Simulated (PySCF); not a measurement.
# PHF2 (difluorophosphine) at r2SCAN/STO-6G

What is the vertical singlet–triplet gap of PHF2 (difluorophosphine) at r2SCAN/STO-6G? 

Program for the calculation: PySCF 2.14.0.

12 further runs of the same task are left out: 6 that didn't finish, 6 set aside as unsound or not needed.

## Step 1: The system as given

PHF2 has 4 atoms, charge 0, and is taken as a singlet. As SMILES, `FPF`. The coordinates come from a GFN2-xTB relaxation.

Bond lengths: F1–P2 1.617 Å, P2–F3 1.617 Å, P2–H4 1.418 Å. Angles: F1–P2–F3 94.7°, F1–P2–H4 92.6°, F3–P2–H4 92.6°.

## Step 2: The energy at r2SCAN/STO-6G

job.py

```python
# difluorophosphine
from pyscf import gto, dft

system = gto.Mole()
system.atom = [
    ('F', (1.200700, 0.603880, -0.244050)),
    ('P', (-0.020800, -0.433020, -0.460000)),
    ('F', (-1.177160, 0.665480, -0.195640)),
    ('H', (-0.002740, -0.836340, 0.899690)),
]
system.max_memory = 1860
system.spin = 0
system.verbose = 4
system.charge = 0
system.basis = 'sto-6g'
system.build()

calc0 = dft.RKS(system)
calc0.xc = 'r2scan'
calc0.grids.level = 5
calc0.conv_tol = 1e-10
calc0.kernel()
if not calc0.converged:
    calc0 = calc0.newton().run(calc0.mo_coeff, calc0.mo_occ)

e_tot = calc0.e_tot
print('Final energy', e_tot)
```

Started as:

```console
$ OMP_NUM_THREADS=1 python job.py
```

Standard output:

```text
PySCF version 2.14.0

[INPUT] num. atoms = 4
[INPUT] num. electrons = 34
[INPUT] charge = 0
[INPUT] spin (= nelec alpha-beta = 2S) = 0
[INPUT] symmetry False subgroup None
[INPUT] Mole.unit = angstrom
[INPUT] Symbol           X                Y                Z      unit          X                Y                Z       unit  Magmom
[INPUT]  1 F      1.200700000000   0.603880000000  -0.244050000000 AA    2.268994157765   1.141167812102  -0.461187660700 Bohr   0.0
[INPUT]  2 P     -0.020800000000  -0.433020000000  -0.460000000000 AA   -0.039306303391  -0.818289206459  -0.869274017300 Bohr   0.0
[INPUT]  3 F     -1.177160000000   0.665480000000  -0.195640000000 AA   -2.224510004793   1.257574941376  -0.369706019010 Bohr   0.0
[INPUT]  4 H     -0.002740000000  -0.836340000000   0.899690000000 AA   -0.005177849581  -1.580453547019   1.700167697010 Bohr   0.0

nuclear repulsion = 116.320293563671
number of shells = 12
number of NR pGTOs = 120
number of NR cGTOs = 20
basis = sto-6g
ecp = {}

******** <class 'pyscf.dft.rks.RKS'> ********
method = RKS
initial guess = minao
damping factor = 0
level_shift factor = 0
DIIS = <class 'pyscf.scf.diis.CDIIS'>
diis_start_cycle = 1
diis_space = 8
diis_damp = 0
SCF conv_tol = 1e-10
SCF conv_tol_grad = None
SCF max_cycles = 50
direct_scf = True
direct_scf_tol = 1e-13
XC library pyscf.dft.libxc version 7.0.0
    S. Lehtola, C. Steigemann, M. J.T. Oliveira, and M. A.L. Marques.,  SoftwareX 7, 1–5 (2018)
XC functionals = r2scan
    J. W. Furness, A. D. Kaplan, J. Ning, J. P. Perdew, and J. Sun.,  J. Phys. Chem. Lett. 11, 8208-8215 (2020)
    J. W. Furness, A. D. Kaplan, J. Ning, J. P. Perdew, and J. Sun.,  J. Phys. Chem. Lett. 11, 9248-9248 (2020)
    J. W. Furness, A. D. Kaplan, J. Ning, J. P. Perdew, and J. Sun.,  J. Phys. Chem. Lett. 11, 8208-8215 (2020)
    J. W. Furness, A. D. Kaplan, J. Ning, J. P. Perdew, and J. Sun.,  J. Phys. Chem. Lett. 11, 9248-9248 (2020)
radial grids:
    Treutler-Ahlrichs [JCP 102, 346 (1995); DOI:10.1063/1.469408] (M4) radial grids

becke partition: Becke, JCP 88, 2547 (1988); DOI:10.1063/1.454033
pruning grids: <function nwchem_prune>
grids dens level: 5
symmetrized grids: False
atomic radii adjust function: <function treutler_atomic_radii_adjust>
small_rho_cutoff = 0
Set gradient conv threshold to 1e-05
Initial guess from minao.
tot grids = 154888
init E= -539.454634622581
  HOMO = -0.275829564866662  LUMO = 0.0412902395586847  gap/eV = 8.62927
cycle= 1 E= -539.169873009114  delta_E= 0.285  |g|= 0.519  |ddm|= 2.48
  HOMO = -0.00511332109924117  LUMO = 0.171027995853264  gap/eV = 4.79305
cycle= 2 E= -538.972866643315  delta_E= 0.197  |g|= 0.934  |ddm|= 2.34
  HOMO = -0.0956351942063111  LUMO = 0.172180995848525  gap/eV = 7.28765
cycle= 3 E= -539.295734000876  delta_E= -0.323  |g|= 0.0364  |ddm|= 1.48
  HOMO = -0.0950586085830995  LUMO = 0.175346431206301  gap/eV = 7.35810
cycle= 4 E= -539.296151895263  delta_E= -0.000418  |g|= 0.0156  |ddm|= 0.103
  HOMO = -0.0969752982618365  LUMO = 0.172763995007846  gap/eV = 7.33998
cycle= 5 E= -539.29629157835  delta_E= -0.00014  |g|= 0.000939  |ddm|= 0.0429
  HOMO = -0.0970174401530319  LUMO = 0.172787925790228  gap/eV = 7.34178
cycle= 6 E= -539.296291954679  delta_E= -3.76e-07  |g|= 0.000123  |ddm|= 0.00168
  HOMO = -0.0970270073598973  LUMO = 0.17279056599577  gap/eV = 7.34211
cycle= 7 E= -539.296291960758  delta_E= -6.08e-09  |g|= 4.08e-05  |ddm|= 0.000266
  HOMO = -0.0970276605720439  LUMO = 0.172790374794204  gap/eV = 7.34212
cycle= 8 E= -539.296291961451  delta_E= -6.93e-10  |g|= 7.13e-06  |ddm|= 8.47e-05
  HOMO = -0.097027987507647  LUMO = 0.172790059684326  gap/eV = 7.34212
cycle= 9 E= -539.296291961474  delta_E= -2.29e-11  |g|= 1.11e-07  |ddm|= 1.33e-05
  HOMO = -0.0970279877135135  LUMO = 0.172790081519932  gap/eV = 7.34212
Extra cycle  E= -539.296291961474  delta_E= -2.27e-13  |g|= 1.34e-07  |ddm|= 5.33e-07
converged SCF energy = -539.296291961474
Final energy -539.2962919614745
```

It took 3.9 s on 1 thread of Arm Neoverse V2, shared host; peak memory 0.2 GiB.

## Step 3: The triplet, same level

run.py

```python
from pyscf import gto, dft

system = gto.Mole()
system.atom = 'F 1.200700 0.603880 -0.244050; P -0.020800 -0.433020 -0.460000; F -1.177160 0.665480 -0.195640; H -0.002740 -0.836340 0.899690'
system.spin = 2
system.verbose = 3
system.basis = 'sto-6g'
system.charge = 0
system.max_memory = 1860
system.build()

mf = dft.UKS(system)
mf.xc = 'r2scan'
mf.grids.level = 5
mf.conv_tol = 1e-10
mf.kernel()
if not mf.converged:
    mf = mf.newton().run(mf.mo_coeff, mf.mo_occ)

energy = mf.e_tot
print(f'total energy: {energy:.8f} hartree')
```

Started as:

```console
$ OMP_NUM_THREADS=1 python run.py
```

Standard output:

```text
WARN: HOMO 0.041290239558681 >= LUMO -0.275829564866661

WARN: HOMO 0.157561682127209 >= LUMO 0.0454084257745695

WARN: HOMO 0.153184463062296 >= LUMO -0.0525179923318334

WARN: HOMO 0.163163989934955 >= LUMO -0.0557927099740085

WARN: HOMO 0.159655755018257 >= LUMO -0.0585763921915911

WARN: HOMO 0.154712921702456 >= LUMO -0.062361883010897

WARN: HOMO 0.154351870413419 >= LUMO -0.0632425263907587

WARN: HOMO 0.154296358480686 >= LUMO -0.0631808479408206

WARN: HOMO 0.154283537995908 >= LUMO -0.0631578699696191

WARN: HOMO 0.154275228906906 >= LUMO -0.0631699413948122

WARN: HOMO 0.154275497738186 >= LUMO -0.0631686078949753

WARN: HOMO 0.154275562333227 >= LUMO -0.0631685621022614

WARN: HOMO 0.154275572637817 >= LUMO -0.0631685582905322

converged SCF energy = -539.053114166224  <S^2> = 2.0012211  2S+1 = 3.0008139
total energy: -539.05311417 hartree
```

Wall time 7.5 s (1 thread of Arm Neoverse V2, shared host); peak memory 0.22 GiB.

## Step 4: Summary of results

Level: r2SCAN/STO-6G.

```
                                        quantity          value
                           singlet: total energy  -539.29629 Eh
                          singlet: dipole moment         0.86 D
                            singlet: HOMO energy       -2.64 eV
                            singlet: LUMO energy        4.70 eV
                          singlet: HOMO–LUMO gap        7.34 eV
                           triplet: total energy  -539.05311 Eh
                          triplet: dipole moment         0.53 D
                                   triplet: ⟨S²⟩          2.001
vertical energy of the triplet above the singlet       6.617 eV
```

In words: At this shape the triplet lies 6.62 eV (153 kcal/mol) above the singlet. In a minimal basis such a difference can be off by several eV, whatever the method. Mulliken charges (triplet) run from -0.18 on F3 to +0.44 on P2.
